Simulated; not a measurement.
**SiH3 (doublet): correlated methods under varied settings at distance H1–H2 along a hydrogen transfer = 0.987 Å**

What do other methods and options give for SiH3 (doublet) at this geometry, and how long do they take?

Method: the settings change from run to run; program: unnamed code, Gaussian basis.

10 further runs of the same task are left out: 1 for a mislabelled method, 7 that didn't finish, 2 set aside as unsound or not needed.

### 1 What is computed

The geometry derives from fragments relaxed apart (PBE0/def2-TZVP) and kept rigid, so it is no stationary point. A hydrogen atom is moved between rigid fragments.

4 atoms, charge 0, spin multiplicity 2.

Atoms are counted from 1 here; the program's logs count them from 0.

Bond lengths: H2–Si3 1.537 Å, Si3–H4 1.532 Å. Angles: H2–Si3–H4 105.0°.

Geometry (Å):

```xyz
4
H3Si
H    -2.4053    0.0479    0.0000
H    -1.4183    0.0479    0.0000
Si    0.1187    0.0479    0.0000
H     0.5152   -1.4316    0.0000
```

### 2 CISD/aug-cc-pVDZ

in.yaml reads:

```yaml
crystal:
  periodic: [false, false, false]
  atoms:
    - {symbol: H, position_ang: [-2.405268, 0.047936, 0.000000]}
    - {symbol: H, position_ang: [-1.418268, 0.047936, 0.000000]}
    - {symbol: Si, position_ang: [0.118732, 0.047936, 0.000000]}
    - {symbol: H, position_ang: [0.515166, -1.431577, 0.000000]}
basis:
  gaussian: {orbitals: aug-cc-pVDZ}
magnetization: {spin_polarized: false, initial_magnetization: 1}
correlation: {active_space: {ras: {orbitals: [3, 1, 45], electrons: 7, max_holes: 2, max_particles: 2}, fixed_orbitals: true}}
```

On the command line:

```bash
> dft run in.yaml --threads 1 --pin off --events-out ev --progress --plain --max-ram 2393MiB
```

Log:

```text
Functional definition: HF
  name "HF"
  cite "Fock, Z. Phys. 61, 126 (1930) doi:10.1007/BF01340294"
  parent pbe
  exchange = exact_x
  correlation = 0
531 factors; integrals over basis functions are off by at most 9.4e-4 eV
mean field evaluation 1: about -7904.1131 eV, gradient 8.5e0 eV
mean field evaluation 2: about -7904.1132 eV, gradient 8.5e0 eV
mean field evaluation 4: about -7904.6559 eV, gradient 6.0e-1 eV
mean field evaluation 8: about -7904.6591 eV, gradient 4.1e-4 eV
mean field evaluation 16: about -7904.5284 eV, gradient 2.3e-5 eV
mean field -7904.65906127 eV, -290.4908625312 hartree, gradient 8.6e-7 eV, S^2 0.750000; 5 other end points of the search recorded, 0 dependent functions left out
reference -7904.65906127 eV, -290.4908625312 hartree; 9, 8 occupied and 45, 46 virtual orbitals, 531 factors
state -7908.55717801 eV, -290.6341156793 hartree
Total energy: -7908.55717801 eV, -290.6341156793 hartree
```

Wall time 1.6 s (1 thread of Arm Neoverse V1, shared host).

From the report: 27,724 determinants.

### 3 HF/def2-mTZVP

in.yaml: that of step 2 with these lines changed.

```diff
@@ -8,4 +8,5 @@
 basis:
-  gaussian: {orbitals: aug-cc-pVDZ}
+  gaussian: {orbitals: def2-mTZVP}
 magnetization: {spin_polarized: false, initial_magnetization: 1}
-correlation: {active_space: {ras: {orbitals: [3, 1, 45], electrons: 7, max_holes: 2, max_particles: 2}, fixed_orbitals: true}}
+hamiltonian: {xc: hf}
+output: {orbitals: {seedname: orbitals}}
```

The command is unchanged.

Log:

```text
Functional definition: HF
  name "HF"
  cite "Fock, Z. Phys. 61, 126 (1930) doi:10.1007/BF01340294"
  parent pbe
  exchange = exact_x
  correlation = 0
292 factors; integrals over basis functions are off by at most 7.4e-4 eV
mean field evaluation 1: about -7904.0101 eV, gradient 9.0e0 eV
mean field evaluation 2: about -7904.0099 eV, gradient 9.0e0 eV
mean field evaluation 4: about -7904.5472 eV, gradient 5.2e-1 eV
mean field evaluation 8: about -7904.5491 eV, gradient 5.2e-5 eV
mean field evaluation 16: about -7904.3551 eV, gradient 1.1e0 eV
mean field evaluation 32: about -7903.6665 eV, gradient 7.2e0 eV
mean field -7904.54914859 eV, -290.4868233148 hartree, gradient 1.6e-5 eV, S^2 0.750000; 1 other end points of the search recorded, 0 dependent functions left out
reference -7904.54914859 eV, -290.4868233148 hartree; 9, 8 occupied and 22, 23 virtual orbitals, 292 factors
Total energy: -7904.54914859 eV, -290.4868233148 hartree
```

It took 0.18 s on 1 thread of Arm Neoverse V1, shared host.

### 4 CISD/pcseg-2

in.yaml: that of step 3 with these lines changed.

```diff
@@ -8,5 +8,5 @@
 basis:
-  gaussian: {orbitals: def2-mTZVP}
+  gaussian: {orbitals: pcseg-2}
 magnetization: {spin_polarized: false, initial_magnetization: 1}
-hamiltonian: {xc: hf}
-output: {orbitals: {seedname: orbitals}}
+correlation: {active_space: {ras: {orbitals: [3, 1, 67], electrons: 7, max_holes: 2, max_particles: 2}, fixed_orbitals: true}}
+scf: {lower_state_search: light}
```

Launched as before.

Log:

```text
Functional definition: HF
  name "HF"
  cite "Fock, Z. Phys. 61, 126 (1930) doi:10.1007/BF01340294"
  parent pbe
  exchange = exact_x
  correlation = 0
448 factors; integrals over basis functions are off by at most 9.1e-4 eV
mean field evaluation 1: about -7904.2149 eV, gradient 8.9e0 eV
mean field evaluation 2: about -7904.2155 eV, gradient 8.9e0 eV
mean field evaluation 4: about -7904.7679 eV, gradient 7.3e-1 eV
mean field evaluation 8: about -7904.7696 eV, gradient 1.1e-3 eV
mean field evaluation 16: about -7904.6665 eV, gradient 6.0e-4 eV
mean field -7904.76961527 eV, -290.4949253157 hartree, gradient 9.1e-6 eV, S^2 0.750000; 5 other end points of the search recorded, 0 dependent functions left out
reference -7904.76961527 eV, -290.4949253157 hartree; 9, 8 occupied and 67, 68 virtual orbitals, 448 factors
state -7908.87974303 eV, -290.6459697252 hartree
Total energy: -7908.87974303 eV, -290.6459697252 hartree
```

It took 3.9 s on 1 thread of Arm Neoverse V1, shared host.

From the report: 58,741 determinants.

### 5 CCSDT on ROHF/cc-pVDZ

in.yaml reads:

```yaml
crystal:
  periodic: [false, false, false]
  atoms:
    - {symbol: H, position_ang: [-2.405268, 0.047936, 0.000000]}
    - {symbol: H, position_ang: [-1.418268, 0.047936, 0.000000]}
    - {symbol: Si, position_ang: [0.118732, 0.047936, 0.000000]}
    - {symbol: H, position_ang: [0.515166, -1.431577, 0.000000]}
basis:
  gaussian: {orbitals: cc-pVDZ}
magnetization: {spin_polarized: false, initial_magnetization: 1}
correlation: {method: ccsdt, electrons: outside_noble_gas}
scf: {lower_state_search: off}
output: {forces: true}
```

Same command.

Log, shortened:

```text
Functional definition: HF
  name "HF"
  cite "Fock, Z. Phys. 61, 126 (1930) doi:10.1007/BF01340294"
  parent pbe
[...]
590 factors; integrals over basis functions are off by at most 2.3e-7 eV
[...]
mean field -7904.61361583 eV, -290.4891924424 hartree, gradient 5.3e-6 eV, S^2 0.750000; 0 other end points of the search recorded, 0 dependent functions left out
5 core orbitals not correlated: weight in the atoms' cores, before any rotation towards them, 1.000 or more for the frozen orbitals, at most 0.000 for the correlated occupied ones
reference -7904.61361583 eV, -290.4891924424 hartree; 4, 3 occupied and 24, 25 virtual orbitals, 590 factors
second order -2.96889871 eV of doubles, -0.06708783 eV of singles
cycle   1  -3.64634361 eV  change   -6.1e-1 eV  update   7.8e-2
[...]
cycle  26  -4.09224512 eV  change   -9.5e-8 eV  update   2.3e-7
[...]
Total energy: -7908.70586095 eV, -290.6395796767 hartree
Atom 0 at    -2.405268     0.047936     0.000000 Å, force     2.322686    -0.459520     0.000000 eV/Å
Atom 1 at    -1.418268     0.047936     0.000000 Å, force    -4.906432     0.528843    -0.000000 eV/Å
Atom 2 at     0.118732     0.047936     0.000000 Å, force     2.795270     0.016552     0.000000 eV/Å
Atom 3 at     0.515166    -1.431577     0.000000 Å, force    -0.211524    -0.085875     0.000000 eV/Å
Dipole moment:    -0.224195     0.006302    -0.000000 e Å
Checks for a lower state left out: starts, cluster_reference, orbital_swaps, neighbouring_geometries, increment
```

Wall time 17 s (1 thread of Arm Neoverse V1, shared host).

From the report: correlation -4.0922 eV; T1 0.030; largest double amplitude 0.15.

### 6 All runs side by side

| level | correlated | functions | energy (eV) | time |
| --- | --- | --- | --- | --- |
| CISD/aug-cc-pVDZ | valence | 54 | -7908.5572 | 1.6 s |
| HF/def2-mTZVP |  | 31 | -7904.5491 | 0.18 s |
| CISD/pcseg-2 | outside noble gas | 76 | -7908.8797 | 3.9 s |
| CCSDT on ROHF/cc-pVDZ | outside noble gas | 33 | -7908.7059 | 17 s |

### 7 What came out

| quantity | value |
| --- | --- |
| runs | 4 |
| quickest | HF/def2-mTZVP, 0.18 s |
| slowest | CCSDT on ROHF/cc-pVDZ, 17 s |

Total energies in different bases, with other cores or another treatment of relativity can't be set against each other. CCSDT on ROHF/cc-pVDZ took 92 times as long as HF/def2-mTZVP; the jobs differ in more than the method.
